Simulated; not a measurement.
# Lattice thermal conductivity of RbCl (rock salt, Fm-3m)

Method: the linearised phonon Boltzmann equation (three-phonon plus isotope scattering); PBEsol density-functional theory (plane waves, PAW); third-order constants from a 54-atom supercell out to 6.9 Å, harmonic mesh 6×6×6, k mesh 6×6×6, scattering mesh 13×13×13. Unless called populations, κ holds the coherence term between modes besides the Boltzmann populations.

| T (K) | κ (W/m/K) | κ, relaxation time | coherences (mean) |
|---|---|---|---|
| 100 | 7.3 | 7.1 | 0.022 |
| 150 | 4.8 | 4.6 | 0.031 |
| 200 | 3.6 | 3.5 | 0.038 |
| 250 | 2.9 | 2.8 | 0.044 |
| 300 | 2.4 | 2.3 | 0.049 |
| 400 | 1.8 | 1.8 | 0.057 |
| 500 | 1.5 | 1.4 | 0.064 |
| 600 | 1.2 | 1.2 | 0.070 |

- highest phonon frequency = 5.0 THz
- exponent n of κ ∝ T⁻ⁿ above 300 K = 0.95

Computed at 300 K against measurement: lattice thermal conductivity 2.40 computed, 2.80 measured W/(m K) (-14 %; Cormac Toher, Corey Oses, Jose J. Plata et al., Physical Review Materials (2017), arXiv:1611.05714).  

The result is for a perfect infinite crystal and omits four-phonon processes.

No phase change or melting is allowed for: the numbers belong to this structure as given.

The PAW data sets were generated under PBE and serve the other functionals too.

The program is an electronic-structure code.
